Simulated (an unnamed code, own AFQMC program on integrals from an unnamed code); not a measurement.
# PH2 (doublet): quantum Monte Carlo beside coupled cluster as a free ligand, def2-TZVP, part 2 of 2

unnamed code, Gaussian basis, and an in-house AFQMC program on its integrals; all values are calculated; def2-TZVP, frozen cores. Earlier steps stand in the parts before.

**9. CCSDT(Q) on UHF**

in.yaml

```yaml
crystal:
  periodic: [false, false, false]
  atoms:
    - {symbol: P, position_ang: [1.054598, -0.034572, 1.015874]}
    - {symbol: H, position_ang: [0.649438, 1.284367, 1.402633]}
    - {symbol: H, position_ang: [1.951714, 0.490116, 0.029353]}
basis:
  gaussian: {orbitals: def2-TZVP}
magnetization: {spin_polarized: true, initial_magnetization: 1}
correlation: {method: ccsdt_q, electrons: outside_noble_gas}
```

On the command line:

```bash
> dft run in.yaml --threads 1 --pin off --events-out ev --progress --plain --max-ram 24576MiB --backend cuda --devices 0, --max-vram 18GiB
```

The log of the run, cut to the lines that bear on the results:

```text
Functional definition: HF
  name "HF"
  cite "Fock, Z. Phys. 61, 126 (1930) doi:10.1007/BF01340294"
  parent pbe
[...]
623 factors; integrals over basis functions are off by at most 1.8e-7 eV
[...]
mean field -9303.07266253 eV, -341.8816144989 hartree, gradient 2.8e-6 eV, S^2 0.769590; 1 other end points of the search recorded, 0 dependent functions left out
determinant -9303.07266253 eV, -341.8816144989 hartree, with singles and doubles -9307.39667401 eV, -342.0405189897 hartree
determinant -9300.10576258 eV, -341.7725829367 hartree, with singles and doubles -9304.56544742 eV, -341.9364733318 hartree
5 core orbitals not correlated: weight in the atoms' cores, before any rotation towards them, 1.000 or more for the frozen orbitals, at most 0.000 for the correlated occupied ones
reference -9303.07266253 eV, -341.8816144989 hartree; 4, 3 occupied and 40, 41 virtual orbitals, 623 factors
second order -3.51762631 eV of doubles, -0.00000000 eV of singles
cycle   1  -4.06749412 eV  change   -5.5e-1 eV  update   6.5e-2
[...]
cycle  15  -4.45204494 eV  change   -3.4e-7 eV  update   1.5e-7
perturbative correction -0.00470868 eV, -0.0001730409 hartree
Total energy: -9307.52941616 eV, -342.0453971737 hartree
```

It took 13 s on 1 × H100 (card shared with other runs) with 1 thread, shared host.

From the report: ⟨S²⟩ of the determinant 0.770 (pure doublet: 0.75); correlation -4.4568 eV; T1 0.016; largest double amplitude 0.06.

**10. Phaseless AFQMC, CISD trial on UHF**

It reads the integrals that the CCSD(T) run on this determinant wrote.

On the command line:

```bash
> afqmc ham --method phaseless --trial cisd --walkers 4000 --populations 20 --least-time 60 --time-step 0.005 --steps-per-block 50 --equilibration-blocks 28 --max-blocks 4000 --target-error 0.0001 --factor-cut 1e-05 --start spin_pure --seed 4819 --release-times 0.24,0.5,1,1.5 --release-step 0.02 --release-every 3 --taylor-order 6
```

The log of the run:

```text
orbitals 44  electrons 4 3  factors 304 of 312
reference energy -341.88161438 Eh
CCSD correlation -0.15749510 Eh in 9 cycles, weight of the determinant in the CISD state 0.9119
energy of the start -342.038722 Eh
 block  time / (1/Eh)  mean weight  energy / Eh
     1     0.250  0.9998  -342.038106
     2     0.500  0.9999  -342.039431
     3     0.750  0.9998  -342.040737
     4     1.000  1.0000  -342.041849
     5     1.250  0.9999  -342.042709
     6     1.500  1.0000  -342.043406
     7     1.750  0.9998  -342.043746
     8     2.000  1.0000  -342.044151
     9     2.250  0.9999  -342.044436
    10     2.500  0.9999  -342.044647
    11     2.750  1.0002  -342.045021
    12     3.000  0.9998  -342.044965
    13     3.250  0.9998  -342.044961
    14     3.500  1.0000  -342.044889
    15     3.750  1.0000  -342.044934
    16     4.000  1.0000  -342.044692
    17     4.250  1.0000  -342.044974
    18     4.500  0.9999  -342.044970
    19     4.750  0.9999  -342.044996
    20     5.000  1.0001  -342.045288
    21     5.250  0.9999  -342.045241
    22     5.500  0.9998  -342.045182
    23     5.750  0.9998  -342.045308
    24     6.000  1.0000  -342.045254
    25     6.250  1.0002  -342.045384
    26     6.500  1.0000  -342.045338
    27     6.750  1.0000  -342.045598
    28     7.000  1.0001  -342.045490
    29     7.250  1.0003  -342.045684
    30     7.500  0.9999  -342.045797
    31     7.750  0.9999  -342.045556
    32     8.000  0.9999  -342.045611
    33     8.250  0.9999  -342.045779
    34     8.500  0.9999  -342.045773
    35     8.750  1.0002  -342.046067
    36     9.000  1.0000  -342.045990
    37     9.250  0.9998  -342.045544
    38     9.500  1.0000  -342.045415
    39     9.750  0.9999  -342.045384
    40    10.000  1.0001  -342.045345
    41    10.250  1.0000  -342.045292
    42    10.500  1.0003  -342.045573
    43    10.750  0.9998  -342.045151
    44    11.000  1.0000  -342.045281
    45    11.250  1.0000  -342.045565
    46    11.500  0.9999  -342.045494
    47    11.750  1.0002  -342.045538
    48    12.000  0.9999  -342.045419
    49    12.250  0.9998  -342.045015
    50    12.500  0.9996  -342.045062
    51    12.750  1.0001  -342.045093
    52    13.000  0.9997  -342.045020
    53    13.250  0.9999  -342.045454
    54    13.500  1.0002  -342.045459
    55    13.750  1.0002  -342.045848
    56    14.000  1.0001  -342.045265
    57    14.250  1.0000  -342.045512
    58    14.500  1.0002  -342.045253
    59    14.750  1.0002  -342.045217
    60    15.000  0.9999  -342.045092
    61    15.250  1.0000  -342.045150
    62    15.500  0.9998  -342.045465
    63    15.750  0.9999  -342.044922
    64    16.000  0.9999  -342.045054
    65    16.250  1.0001  -342.044930
    66    16.500  1.0000  -342.045260
    67    16.750  0.9999  -342.045049
    68    17.000  1.0002  -342.045066
    69    17.250  0.9998  -342.045124
    70    17.500  1.0000  -342.045343
    71    17.750  0.9999  -342.045521
    72    18.000  0.9999  -342.045568
    73    18.250  1.0001  -342.045776
    74    18.500  1.0000  -342.045258
    75    18.750  1.0001  -342.044960
    76    19.000  0.9998  -342.045375
    77    19.250  1.0000  -342.045325
    78    19.500  0.9999  -342.045067
error from the spread of 20 populations
released: time / (1/Eh)  energy / Eh  error  mean overlap
  0.24  -342.045352  0.000076  0.9994
  0.50  -342.045410  0.000087  0.9992
  1.00  -342.045440  0.000051  0.9972
  1.50  -342.045430  0.000049  0.9969
energy -342.045375 +/- 0.000090 Eh
```

Hardware: 1 × H100 (card shared with other runs) with 2 threads, shared host.

Energy -9307.5288 ± 0.0024 eV. Caveats: constraint bias not in the error.

**11. Phaseless AFQMC, single-determinant trial on UHF**

It reads the integrals that the CCSD(T) run on this determinant wrote.

On the command line:

```bash
> afqmc ham --method phaseless --trial hf --walkers 4000 --populations 20 --least-time 40 --time-step 0.005 --steps-per-block 20 --equilibration-blocks 112 --max-blocks 4000 --target-error 0.00048 --factor-cut 1e-05 --start spin_pure --seed 3946 --taylor-order 6
```

The log of the run:

```text
orbitals 44  electrons 4 3  factors 304 of 312
reference energy -341.88161438 Eh
CCSD correlation -0.15749510 Eh in 9 cycles, weight of the determinant in the CISD state 0.9119
energy of the start -341.881883 Eh
 block  time / (1/Eh)  mean weight  energy / Eh
     1     0.100  1.0005  -341.913170
     2     0.200  1.0009  -341.936461
     3     0.300  1.0009  -341.954742
     4     0.400  1.0013  -341.968754
     5     0.500  1.0010  -341.980701
     6     0.600  1.0007  -341.989780
     7     0.700  1.0007  -341.997761
     8     0.800  1.0006  -342.004899
     9     0.900  1.0004  -342.010413
    10     1.000  1.0003  -342.013874
    15     1.500  1.0002  -342.031014
    22     2.200  1.0000  -342.040415
    29     2.900  0.9997  -342.043225
    36     3.600  1.0001  -342.040748
    43     4.300  0.9999  -342.045651
    50     5.000  1.0001  -342.045203
    57     5.700  0.9997  -342.044888
    64     6.400  1.0000  -342.045102
    71     7.100  0.9998  -342.044387
    78     7.800  0.9998  -342.045685
    85     8.500  1.0002  -342.047107
    92     9.200  0.9999  -342.047566
    99     9.900  1.0000  -342.047110
   106    10.600  1.0001  -342.045858
   113    11.300  1.0003  -342.046105
   120    12.000  1.0001  -342.047898
   127    12.700  0.9996  -342.045073
   134    13.400  1.0001  -342.044670
   141    14.100  0.9994  -342.044221
   148    14.800  1.0000  -342.049015
   155    15.500  1.0001  -342.047014
   162    16.200  1.0000  -342.043475
   169    16.900  1.0003  -342.047266
   176    17.600  1.0001  -342.043582
   183    18.300  0.9999  -342.045164
   190    19.000  0.9997  -342.045287
   197    19.700  0.9998  -342.046228
   204    20.400  1.0000  -342.049514
   211    21.100  0.9999  -342.043101
   218    21.800  1.0002  -342.045802
   225    22.500  0.9998  -342.044138
   232    23.200  1.0000  -342.043913
   239    23.900  1.0000  -342.044486
   246    24.600  0.9999  -342.046548
   253    25.300  0.9999  -342.043200
   260    26.000  1.0001  -342.045457
   267    26.700  1.0000  -342.044579
   274    27.400  0.9997  -342.041952
   281    28.100  1.0003  -342.042398
   288    28.800  0.9999  -342.043570
error from the spread of 20 populations
energy -342.044990 +/- 0.000451 Eh
```

1 × H100 (card shared with other runs) with 2 threads, shared host.

Energy -9307.5183 ± 0.0123 eV. Caveats: constraint bias not in the error.

**12. Free-projection AFQMC, CISD trial on UHF**

It reads the integrals that the CCSD(T) run on this determinant wrote.

On the command line:

```bash
> afqmc ham --method free --trial cisd --walkers 4000 --time-step 0.03 --max-blocks 4000 --target-error 0.00019 --factor-cut 1e-05 --seed 9960 --times 0,0.3,0.6,1.2,1.8,2.4,3.6,4.8,6 --taylor-order 8
```

The log of the run:

```text
orbitals 44  electrons 4 3  factors 304 of 312
reference energy -341.88161438 Eh
CCSD correlation -0.15749510 Eh in 9 cycles, weight of the determinant in the CISD state 0.9119
repeat  energy at the last time / Eh  error
    10  -342.045471  0.000128
    20  -342.045341  0.000086
time / (1/Eh)  energy / Eh  error  mean overlap
  0.00  -342.039098  0.000013  1.0966
  0.30  -342.042591  0.000023  1.0955
  0.60  -342.043962  0.000030  1.0946
  1.20  -342.044943  0.000032  1.0937
  1.80  -342.045262  0.000054  1.0949
  2.40  -342.045425  0.000046  1.0910
  3.60  -342.045465  0.000073  1.0901
  4.80  -342.045536  0.000089  1.0907
  6.00  -342.045343  0.000079  1.0975
energy -342.045343 +/- 0.000079 Eh
```

Hardware: 1 × H100 (card shared with other runs) with 2 threads, shared host.

Energy -9307.5279 ± 0.0022 eV. Caveats: remainder of the start not in the error.

**13. AFQMC on the ladder**

On the UHF determinant, counted from CCSDT(Q) (a yardstick, not exact):

```
                                                              level  energy (eV)  from CCSDT(Q) (meV)  statistical error (meV)
                                                                 HF   -9303.0727              +4456.8                               
                                                                MP2   -9306.5903               +939.2                               
                                                               CCSD   -9307.3583               +171.1                               
                                                            CCSD(T)   -9307.4996                +29.8                               
                                                           CCSDT(Q)   -9307.5294                  0.0                               
              Phaseless AFQMC, CISD trial, step 0.005, 4000 walkers   -9307.5288                 +0.6                      2.4
Phaseless AFQMC, single-determinant trial, step 0.005, 4000 walkers   -9307.5183                +11.1                     12.3
         Free-projection AFQMC, CISD trial, step 0.03, 4000 walkers   -9307.5279                 +1.5                      2.2
```

The functionals' totals stand on their own zeros and serve differences with other points: PBE -9315.771 eV; r2SCAN -9319.496 eV; PBE0 -9316.649 eV; B3LYP -9320.907 eV; wB97M-V -9319.351 eV; B2PLYP -9316.727 eV.

**14. Results**

What follows sums up all 2 parts.

```
                                                      quantity             value
                                  CCSD(T) on UHF from CCSDT(Q)         +29.8 meV
              Phaseless AFQMC, CISD trial on UHF from CCSDT(Q)    +0.6 ± 2.4 meV
Phaseless AFQMC, single-determinant trial on UHF from CCSDT(Q)  +11.1 ± 12.3 meV
        Free-projection AFQMC, CISD trial on UHF from CCSDT(Q)    +1.5 ± 2.2 meV
```

**Reading.** On UHF the phaseless walk with the CISD trial lies +0.6 meV from CCSDT(Q), within three error bars. Free projection has no constraint; at the last time it gives +1.5 ± 2.2 meV, and from a start that isn't spin pure other spins can mix in. Error bars are statistical and leave out the constraint, the time step and what remains of the start.

Hardware for the timed runs behind this: one NVIDIA H100 GPU, with 1 to 2 threads (processor not recorded). Some GPUs were shared, and the unnamed code was a development build.
